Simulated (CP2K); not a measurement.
# B3LYP/aug-cc-pVDZ run of C2H2F2 (vinylidene fluoride)

Aim: the energy change on altering one bond length of C2H2F2 (vinylidene fluoride) at B3LYP/aug-cc-pVDZ, from 2 runs. 

Program for the calculation: CP2K 2026.2.

**Experimental background.**

From NIST CCCBDB, for the gas: dipole moment 1.38 D.

How close the calculation comes is told below.

### Step 1. The molecule

C2H2F2 has 6 atoms, charge 0, and is taken as a singlet. As SMILES, `C=C(F)F`. The shape is that of a PBE0-D4/def2-TZVP optimisation.

Bond lengths: C1–C2 1.315 Å, C2–F3 1.313 Å, C2–F4 1.313 Å, C1–H5 1.079 Å, C1–H6 1.079 Å. Angles: C1–C2–F3 125.2°, C1–C2–F4 125.2°, F3–C2–F4 109.6°, C2–C1–H5 119.7°, C2–C1–H6 119.7°, H5–C1–H6 120.6°.

### Step 2. The energy at B3LYP/aug-cc-pVDZ

mol.inp reads:

```
&GLOBAL
  PROJECT_NAME mol
  RUN_TYPE ENERGY
  PRINT_LEVEL MEDIUM
&END GLOBAL

&FORCE_EVAL
  METHOD QUICKSTEP
  &DFT
    BASIS_SET_FILE_NAME ./aug_cc_pvdz.basis
    POTENTIAL_FILE_NAME POTENTIAL
    CHARGE 0
    MULTIPLICITY 1
    &QS
      METHOD GAPW
      EPS_DEFAULT 1.0E-10
    &END QS
    &MGRID
      CUTOFF 280
      REL_CUTOFF 50
      NGRIDS 4
    &END MGRID
    &POISSON
      PERIODIC NONE
      POISSON_SOLVER MULTIPOLE
    &END POISSON
    &SCF
      SCF_GUESS ATOMIC
      EPS_SCF 1.0E-06
      MAX_SCF 40
      &OT ON
        MINIMIZER DIIS
        PRECONDITIONER FULL_SINGLE_INVERSE
      &END OT
      &OUTER_SCF
        EPS_SCF 1.0E-06
        MAX_SCF 8
      &END OUTER_SCF
    &END SCF
    &XC
      &XC_FUNCTIONAL
        &HYB_GGA_XC_B3LYP
        &END HYB_GGA_XC_B3LYP
      &END XC_FUNCTIONAL
      &HF
        FRACTION 0.2
        &SCREENING
          EPS_SCHWARZ 1.0E-10
          SCREEN_ON_INITIAL_P F
        &END SCREENING
        &INTERACTION_POTENTIAL
          POTENTIAL_TYPE COULOMB
        &END INTERACTION_POTENTIAL
        &MEMORY
          MAX_MEMORY 1050
        &END MEMORY
      &END HF
    &END XC
    &PRINT
      &MOMENTS
        PERIODIC F
        REFERENCE COM
        MAX_MOMENT 1
      &END MOMENTS
      &MO_CUBES
        NLUMO 3
        NHOMO -1
        WRITE_CUBE F
      &END MO_CUBES
      &LOWDIN ON
      &END LOWDIN
      &HIRSHFELD OFF
      &END HIRSHFELD
      &MO_MOLDEN ON
        NDIGITS 8
        NLUMO 3
      &END MO_MOLDEN
    &END PRINT
  &END DFT
  &SUBSYS
    &CELL
      ABC [angstrom] 10.3 11.3 11.7
      PERIODIC NONE
    &END CELL
    &COORD
      C     -0.115900     0.471000    -0.544400
      C      0.105000    -0.394600     0.420100
      F     -0.454900    -0.363600     1.607600
      F      0.919200    -1.422100     0.343000
      H      0.394200     0.360600    -1.488400
      H     -0.805600     1.284800    -0.384200
    &END COORD
    &TOPOLOGY
      &CENTER_COORDINATES
      &END CENTER_COORDINATES
    &END TOPOLOGY
    &KIND C
      BASIS_SET aug-cc-pVDZ
      POTENTIAL ALL
      LEBEDEV_GRID 194
      RADIAL_GRID 100
    &END KIND
    &KIND F
      BASIS_SET aug-cc-pVDZ
      POTENTIAL ALL
      LEBEDEV_GRID 194
      RADIAL_GRID 100
    &END KIND
    &KIND H
      BASIS_SET aug-cc-pVDZ
      POTENTIAL ALL
      LEBEDEV_GRID 194
      RADIAL_GRID 100
    &END KIND
  &END SUBSYS
&END FORCE_EVAL
```

Command:

```sh
$ OMP_NUM_THREADS=1 cp2k.psmp -i mol.inp -o mol.out
```

Output:

```text
CP2K| version string:                                       CP2K version 2026.2
[...]
 GLOBAL| Method name                                                        CP2K
[...]
 GLOBAL| Run type                                                         ENERGY
[...]
 DFT| Spin restricted Kohn-Sham (RKS) calculation                            RKS
 DFT| Multiplicity                                                             1
[...]
 DFT| Charge                                                                   0
[...]
 FUNCTIONAL| HYB_GGA_XC_B3LYP:
[...]
 QS| Method:                                                                GAPW
[...]
 QS| Density cutoff [a.u.]:                                                140.0
[...]
 QS| Relative density cutoff [a.u.]:                                        25.0
[...]
                             - Atoms:                                          6
[...]
                             - Spherical basis functions:                    110
[...]
 Number of electrons:                                                         32
[...]
     1 OT DIIS     0.80E-01    6.3     0.56072937      -248.8348396414 -2.49E+02
[...]
    33 OT DIIS     0.80E-01    1.7     0.00000092      -277.1028268953 -2.31E-11
  *** SCF run converged in    33 steps ***
[...]
  Overlap energy of the core charge distribution:               0.00000931008690
  Self energy of the core charge distribution:               -270.17322052543756
  Core Hamiltonian energy:                                    -23.02679924108153
  Hartree energy:                                              64.21975499397917
  Exchange-correlation energy:                                 -9.22760564892681
  Hartree-Fock Exchange energy:                                -6.22816655833292
[...]
                     Mulliken Population Analysis
 #  Atom  Element  Kind  Atomic population                           Net charge
       1     C        1          5.374024                              0.625976
       2     C        1          4.896294                              1.103706
       3     F        2          9.393817                             -0.393817
       4     F        2          9.393738                             -0.393738
       5     H        3          1.471166                             -0.471166
       6     H        3          1.470960                             -0.470960
 # Total charge                             32.000000                 -0.000000
[...]
  Dipole moment [Debye]
    X= -0.2111596E+00 Y=  0.8255965E+00 Z= -0.9205321E+00  Total=      1.2544231
[...]
 HOMO - LUMO gap [eV] :    7.352762
 ENERGY| Total FORCE_EVAL ( QS ) energy [hartree]           -277.102826895329940
[...]
```

Run time: 8 min. Hardware: 1 thread of Arm Neoverse V2, shared host; peak memory 0.81 GiB.

### Step 3. The distorted shape at the same level

job.inp reads:

```
&GLOBAL
 PROJECT_NAME job
 RUN_TYPE ENERGY
 PRINT_LEVEL MEDIUM
&END GLOBAL

&FORCE_EVAL
 METHOD QS
 &DFT
  BASIS_SET_FILE_NAME ./aug_cc_pvdz.basis
  POTENTIAL_FILE_NAME POTENTIAL
  CHARGE 0
  MULTIPLICITY 1
  &QS
   METHOD GAPW
   EPS_DEFAULT 1.0E-10
  &END QS
  &MGRID
   CUTOFF 280
   REL_CUTOFF 50
   NGRIDS 4
  &END MGRID
  &POISSON
   PERIODIC NONE
   POISSON_SOLVER MULTIPOLE
  &END POISSON
  &SCF
   SCF_GUESS ATOMIC
   EPS_SCF 1.0E-07
   MAX_SCF 80
   ADDED_MOS 10
   &DIAGONALIZATION
    ALGORITHM STANDARD
   &END DIAGONALIZATION
   &MIXING
    METHOD DIRECT_P_MIXING
    ALPHA 0.4
   &END MIXING
  &END SCF
  &XC
   &XC_FUNCTIONAL
    &HYB_GGA_XC_B3LYP
    &END HYB_GGA_XC_B3LYP
   &END XC_FUNCTIONAL
   &HF
    FRACTION 0.2
    &SCREENING
     EPS_SCHWARZ 1.0E-10
     SCREEN_ON_INITIAL_P F
    &END SCREENING
    &INTERACTION_POTENTIAL
     POTENTIAL_TYPE COULOMB
    &END INTERACTION_POTENTIAL
    &MEMORY
     MAX_MEMORY 1050
    &END MEMORY
   &END HF
  &END XC
  &PRINT
   &MOMENTS
    PERIODIC F
    REFERENCE COM
    MAX_MOMENT 1
   &END MOMENTS
   &MO ON
    ENERGIES T
    OCCUPATION_NUMBERS T
    NDIGITS 6
    &EACH
     QS_SCF 0
    &END EACH
    ADD_LAST NUMERIC
   &END MO
   &LOWDIN ON
   &END LOWDIN
   &HIRSHFELD OFF
   &END HIRSHFELD
   &MO_MOLDEN ON
    NDIGITS 8
   &END MO_MOLDEN
  &END PRINT
 &END DFT
 &SUBSYS
  &CELL
   ABC [angstrom] 10.3 11.3 12.1
   PERIODIC NONE
  &END CELL
  &COORD
   UNIT bohr
   C      0.0983867     0.8724866    -1.7019554
   C      0.5158272    -0.7632604     0.1206855
   F     -0.8596364    -0.6871044     3.0379237
   F      2.0544422    -2.7049540    -0.0250124
   H      1.0623360     0.6638608    -3.4858568
   H     -1.2049574     2.4103457    -1.3992213
  &END COORD
  &TOPOLOGY
   &CENTER_COORDINATES
   &END CENTER_COORDINATES
  &END TOPOLOGY
  &KIND C
   BASIS_SET aug-cc-pVDZ
   POTENTIAL ALL
   LEBEDEV_GRID 194
   RADIAL_GRID 100
  &END KIND
  &KIND F
   BASIS_SET aug-cc-pVDZ
   POTENTIAL ALL
   LEBEDEV_GRID 194
   RADIAL_GRID 100
  &END KIND
  &KIND H
   BASIS_SET aug-cc-pVDZ
   POTENTIAL ALL
   LEBEDEV_GRID 194
   RADIAL_GRID 100
  &END KIND
 &END SUBSYS
&END FORCE_EVAL
```

Command:

```sh
$ OMP_NUM_THREADS=1 cp2k.psmp job.inp > job.out
```

Output:

```text
CP2K| version string:                                       CP2K version 2026.2
[...]
 GLOBAL| Method name                                                        CP2K
[...]
 GLOBAL| Run type                                                         ENERGY
[...]
 DFT| Spin restricted Kohn-Sham (RKS) calculation                            RKS
 DFT| Multiplicity                                                             1
[...]
 DFT| Charge                                                                   0
[...]
 FUNCTIONAL| HYB_GGA_XC_B3LYP:
[...]
 QS| Method:                                                                GAPW
[...]
 QS| Density cutoff [a.u.]:                                                140.0
[...]
 QS| Relative density cutoff [a.u.]:                                        25.0
[...]
                             - Atoms:                                          6
[...]
                             - Spherical basis functions:                    110
[...]
 Number of electrons:                                                         32
[...]
     1 P_Mix/Diag. 0.40E+00    6.3     0.87183651      -277.4461754646 -2.77E+02
[...]
    18 DIIS/Diag.  0.31E-07    1.8     0.00000008      -277.0517006518 -2.27E-13
  *** SCF run converged in    18 steps ***
[...]
  Overlap energy of the core charge distribution:               0.00000927417226
  Self energy of the core charge distribution:               -270.17322052543756
  Core Hamiltonian energy:                                    -23.56319442167853
  Hartree energy:                                              64.81690627099617
  Exchange-correlation energy:                                 -9.14809671629778
  Hartree-Fock Exchange energy:                                -6.18990512126256
[...]
                     Mulliken Population Analysis
 #  Atom  Element  Kind  Atomic population                           Net charge
       1     C        1          5.117297                              0.882703
       2     C        1          5.246068                              0.753932
       3     F        2          9.488766                             -0.488766
       4     F        2          9.360284                             -0.360284
       5     H        3          1.422127                             -0.422127
       6     H        3          1.365458                             -0.365458
 # Total charge                             32.000000                 -0.000000
[...]
  Dipole moment [Debye]
    X=  0.5027833E+00 Y=  0.9936703E+00 Z= -0.2774491E+01  Total=      2.9896437
 ENERGY| Total FORCE_EVAL ( QS ) energy [hartree]           -277.051700651816361
[...]
```

Run time: 38 s. Hardware: 1 thread of Arm Neoverse V2, shared host; peak memory 0.84 GiB.

### Step 4. What came out

Level: B3LYP/aug-cc-pVDZ.

| quantity | value |
| --- | --- |
| first shape: total energy | -277.10283 Eh |
| first shape: dipole moment | 1.25 D |
| first shape: HOMO energy | -7.57 eV |
| first shape: LUMO energy | -0.22 eV |
| first shape: HOMO–LUMO gap | 7.35 eV |
| distorted shape: total energy | -277.05170 Eh |
| distorted shape: dipole moment | 2.99 D |
| distorted shape: HOMO energy | -8.43 eV |
| distorted shape: LUMO energy | -1.96 eV |
| distorted shape: HOMO–LUMO gap | 6.48 eV |
| energy change with the C2–F3 bond stretched from 1.313 to 1.707 Å | 1.391 eV |

With the C2–F3 bond stretched from 1.313 to 1.707 Å the energy rises by 1.39 eV (134 kJ/mol). The first shape isn't relaxed at this level, so the change isn't measured from a minimum. The measured dipole moment is 1.38 D (NIST CCCBDB); the computed value is 0.13 D (9 %) too low.
